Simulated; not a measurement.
# SiNH (singlet): inputs that go wrong at distance Si1–N2 = 5.309 Å

4 inputs are run for SiNH (singlet) as typed; the log has to tell whether the result can be used and what must change.

The runs use an electronic-structure code, Gaussian basis; the settings change from run to run.

29 further runs of the same task are left out: 5 for a known fault of the program, 19 that didn't finish, 5 set aside as unsound or not needed.

### 1 The system

The geometry derives from a PBE0/def2-TZVP stationary point (not a proven minimum). One bond is set to the value named and the two fragments are kept rigid.

3 atoms, charge 0, spin multiplicity 1.

Atoms are counted from 1 here; the program's logs count them from 0.

Bond lengths: Si1–H3 1.487 Å.

Geometry (Å):

```xyz
3
charge 0, multiplicity 1
Si    0.00000    0.00000    1.27395
N     0.00000    0.00000   -4.03505
H     0.00000    0.00000    2.76110
```

### 2 Input 1

in.yaml reads:

```yaml
crystal:
  periodic: [false, false, false]
  atoms:
    - {symbol: Si, position_ang: [0.000000, 0.000000, 1.273949]}
    - {symbol: N, position_ang: [0.000000, 0.000000, -4.035051]}
    - {symbol: H, position_ang: [0.000000, 0.000000, 2.761101]}
basis:
  gaussian: {orbitals: 6-31G}
correlation: {method: sc_nevpt2, electrons: all, active_space: {window: {electrons: 2, orbitals: 8}}}
output: {forces: true}
```

Command:

```console
$ dft run in.yaml --threads 1 --pin off --events-out ev --progress --plain --max-ram 2393MiB
```

Log:

```text
Functional definition: HF
  name "HF"
  cite "Fock, Z. Phys. 61, 126 (1930) doi:10.1007/BF01340294"
  parent pbe
  exchange = exact_x
  correlation = 0
304 factors; integrals over basis functions are off by at most 2.0e-4 eV
mean field evaluation 1: about -9342.4507 eV, gradient 2.1e1 eV
mean field evaluation 2: about -9342.4502 eV, gradient 2.1e1 eV
mean field evaluation 4: about -9342.8042 eV, gradient 2.0e1 eV
mean field evaluation 8: about -9342.8042 eV, gradient 2.0e1 eV
mean field evaluation 16: about -9345.5488 eV, gradient 4.2e-6 eV
mean field evaluation 32: about -9345.5554 eV, gradient 9.0e-3 eV
mean field evaluation 64: about -9341.7219 eV, gradient 6.2e-2 eV
mean field evaluation 96: about -9345.5333 eV, gradient 4.3e-6 eV
mean field evaluation 128: about -9345.5546 eV, gradient 2.7e-2 eV
mean field evaluation 160: about -9345.5488 eV, gradient 2.1e-5 eV
mean field evaluation 192: about -9345.5237 eV, gradient 8.6e-2 eV
mean field evaluation 224: about -9345.5550 eV, gradient 3.7e-2 eV
mean field evaluation 256: about -9345.5546 eV, gradient 1.2e-2 eV
mean field evaluation 288: about -9345.5070 eV, gradient 6.4e-4 eV
mean field evaluation 320: about -9345.5547 eV, gradient 1.7e-6 eV
mean field evaluation 352: about -9345.5550 eV, gradient 3.2e-3 eV
mean field evaluation 384: about -9345.5550 eV, gradient 7.2e-4 eV
mean field evaluation 416: about -9345.5547 eV, gradient 1.2e-6 eV
mean field evaluation 448: about -9252.0367 eV, gradient 6.7e1 eV
mean field -9345.55501797 eV, -343.4428122655 hartree, gradient 4.4e-10 eV, S^2 0.000000; 26 other end points of the search recorded, 0 dependent functions left out; unrestricted orbitals would lower it
reference -9345.54880257 eV, -343.4425838538 hartree; 11, 11 occupied and 13, 13 virtual orbitals, 304 factors
state -9350.71977967 eV, -343.6326137575 hartree
state -9350.71977967 eV, -343.6326137575 hartree; corrected -9352.69133211 eV, -343.7050669733 hartree
state -9350.71977967 eV, -343.6326137575 hartree
state -9350.71977967 eV, -343.6326137575 hartree; corrected -9352.69116337 eV, -343.7050607722 hartree
state -9350.71977967 eV, -343.6326137575 hartree; corrected -9352.69133211 eV, -343.7050669733 hartree
1 active orbitals were swapped for others, from the solution at -9350.71977981 eV, -343.6326137626 hartree to that at -9350.71977983 eV, -343.6326137632 hartree; typed "places" are swapped only where nearly empty or full, and so, without "given_window_search", are "orbital_numbers", "shells" and a window whose orbitals a file names under [Active]
the orbitals are reached from a further start. From the first start the search ends at -9350.71977969 eV, -343.6326137580 hartree
WARN: 6 active orbitals are nearly empty or full. The corrections depend on them more than the energy does, and are more stable in an active space without them
the calculation of the forces begins
Error: an active orbital is full or empty, and SC-NEVPT2 has no forces then: leave it out of the active space
```

Run time: 30 s. Hardware: 1 thread of Arm Neoverse V1, shared host.

Diagnosis: The run stopped with an error. It says: «an active orbital is full or empty, and SC-NEVPT2 has no forces then: leave it out of the active space». Cure: drop the forces, or choose an active space whose orbitals are all partly filled.

### 3 Input 2

in.yaml reads:

```yaml
crystal:
  periodic: [false, false, false]
  atoms:
    - {symbol: Si, position_ang: [0.000000, 0.000000, 1.273949]}
    - {symbol: N, position_ang: [0.000000, 0.000000, -4.035051]}
    - {symbol: H, position_ang: [0.000000, 0.000000, 2.761101]}
basis:
  gaussian: {orbitals: 6-31G}
correlation: {method: sc_nevpt2, electrons: outside_noble_gas, active_space: {window: {electrons: 2, orbitals: 2}, states: [{multiplicity: 1, weights: [1, 0.5, 1, 0.5]}]}}
scf: {lower_state_search: full}
```

The command is unchanged.

Log:

```text
Functional definition: HF
  name "HF"
  cite "Fock, Z. Phys. 61, 126 (1930) doi:10.1007/BF01340294"
  parent pbe
  exchange = exact_x
  correlation = 0
481 factors; integrals over basis functions are off by at most 3.7e-8 eV
mean field evaluation 1: about -9342.4506 eV, gradient 2.1e1 eV
mean field evaluation 2: about -9342.4502 eV, gradient 2.1e1 eV
mean field evaluation 4: about -9342.8043 eV, gradient 2.0e1 eV
mean field evaluation 8: about -9342.8043 eV, gradient 2.0e1 eV
mean field evaluation 16: about -9345.5488 eV, gradient 4.1e-6 eV
mean field evaluation 32: about -9345.5554 eV, gradient 9.0e-3 eV
mean field evaluation 64: about -9341.7219 eV, gradient 5.3e-6 eV
mean field evaluation 96: about -9345.5187 eV, gradient 1.8e0 eV
mean field evaluation 128: about -9345.5547 eV, gradient 1.5e-3 eV
mean field evaluation 160: about -9340.8480 eV, gradient 2.6e1 eV
mean field evaluation 192: about -9345.5236 eV, gradient 8.6e-2 eV
mean field evaluation 224: about -9345.4791 eV, gradient 1.8e0 eV
mean field evaluation 256: about -9345.5547 eV, gradient 2.1e-4 eV
mean field evaluation 288: about -9340.8242 eV, gradient 2.6e1 eV
mean field evaluation 320: about -9345.5548 eV, gradient 4.1e-3 eV
mean field evaluation 352: about -9345.5532 eV, gradient 1.5e-1 eV
mean field evaluation 384: about -9345.5550 eV, gradient 4.0e-2 eV
mean field evaluation 416: about -9345.5349 eV, gradient 2.7e-1 eV
mean field evaluation 448: about -9345.2500 eV, gradient 9.5e0 eV
mean field evaluation 480: about -9345.5488 eV, gradient 1.7e-6 eV
mean field -9345.55503442 eV, -343.4428128702 hartree, gradient 1.6e-6 eV, S^2 0.000000; 26 other end points of the search recorded, 0 dependent functions left out; unrestricted orbitals would lower it
reference -9345.54882010 eV, -343.4425844983 hartree; 11, 11 occupied and 13, 13 virtual orbitals, 481 factors
Error: 4 states are sought, and the space of determinants holds 3 states of this symmetry and spin
```

Wall time 1 s (1 thread of Arm Neoverse V1, shared host).

Diagnosis: The run stopped with an error. It says: «4 states are sought, and the space of determinants holds 3 states of this symmetry and spin». Cure: ask for fewer states or enlarge the space.

### 4 Input 3

in.yaml reads:

```yaml
crystal:
  periodic: [false, false, false]
  atoms:
    - {symbol: Si, position_ang: [0.000000, 0.000000, 1.273949]}
    - {symbol: N, position_ang: [0.000000, 0.000000, -4.035051]}
    - {symbol: H, position_ang: [0.000000, 0.000000, 2.761101]}
basis:
  gaussian: {orbitals: 6-31G}
magnetization: {spin_polarized: false}
hamiltonian: {xc: {name: PBE0}}
correlation: {method: fic_mrcisd_q, electrons: all, diis_vectors: 4}
scf: {lower_state_search: full}
output: {forces: true}
```

Same command.

Log:

```text
Error: "diis_vectors" apply only to coupled cluster; leave them out
```

It took 0.03 s on 1 thread of Arm Neoverse V1, shared host.

Diagnosis: The run was refused. It says: «"diis_vectors" apply only to coupled cluster».

### 5 Input 4

in.yaml reads:

```yaml
crystal:
  periodic: [false, false, false]
  atoms:
    - {symbol: Si, position_ang: [0.000000, 0.000000, 1.273949]}
    - {symbol: N, position_ang: [0.000000, 0.000000, -4.035051]}
    - {symbol: H, position_ang: [0.000000, 0.000000, 2.761101]}
basis:
  gaussian: {orbitals: def2-SVP}
magnetization: {spin_polarized: false, initial_magnetization: 4}
correlation: {method: fic_nevpt4_sd, electrons: valence, active_space: {window: {electrons: 8, orbitals: 6}}}
accuracy: high
```

Same command.

Log:

```text
Functional definition: HF
  name "HF"
  cite "Fock, Z. Phys. 61, 126 (1930) doi:10.1007/BF01340294"
  parent pbe
  exchange = exact_x
  correlation = 0
589 factors; integrals over basis functions are off by at most 5.0e-9 eV
mean field evaluation 1: about -9350.7247 eV, gradient 1.1e1 eV
mean field evaluation 2: about -9350.7315 eV, gradient 1.1e1 eV
mean field evaluation 4: about -9351.4888 eV, gradient 1.7e0 eV
mean field evaluation 8: about -9351.5384 eV, gradient 3.2e-1 eV
mean field evaluation 16: about -9351.5392 eV, gradient 3.8e-9 eV
mean field evaluation 32: about -9351.3495 eV, gradient 3.8e0 eV
mean field -9351.53915323 eV, -343.6627251805 hartree, gradient 1.0e-8 eV, S^2 6.000000; 2 other end points of the search recorded, 0 dependent functions left out
reference -9351.53915323 eV, -343.6627251805 hartree; 13, 9 occupied and 24, 28 virtual orbitals, 589 factors
state -9351.53920973 eV, -343.6627272565 hartree
state -9351.53920973 eV, -343.6627272565 hartree; corrected -9356.33239321 eV, -343.8388735006 hartree
WARN: 2 active orbitals are nearly empty or full. The corrections depend on them more than the energy does, and are more stable in an active space without them
Total energy: -9356.33239321 eV, -343.8388735006 hartree
```

Wall time 1.7 s (1 thread of Arm Neoverse V1, shared host).

**Diagnosis.** The run converged, which proves nothing about the input. Far too many unpaired electrons are asked for. Its energy belongs to the state of multiplicity 5, not to the singlet that was meant. Fix: set initial_magnetization to that of the wanted state.

### 6 How the runs ended

```
input                     level                ended                                                                                                   cause    time
    1         NEVPT2(2,8)/6-31G  stopped by an error  an active orbital is full or empty, and SC-NEVPT2 has no forces then: leave it out of the active space    30 s
    2         NEVPT2(2,2)/6-31G  stopped by an error             4 states are sought, and the space of determinants holds 3 states of this symmetry and spin     1 s
    3      'fic_mrcisd_q'/6-31G              refused                                                            "diis_vectors" apply only to coupled cluster  0.03 s
    4  NEVPT4(SD)(8,6)/def2-SVP            converged                                                           far too many unpaired electrons are asked for   1.7 s
```

2 stopped by an error, 1 refused, 1 converged. The input that converges on a wrong geometry or spin is the dangerous one: no error points at it, so geometry and ⟨S²⟩ have to be checked.
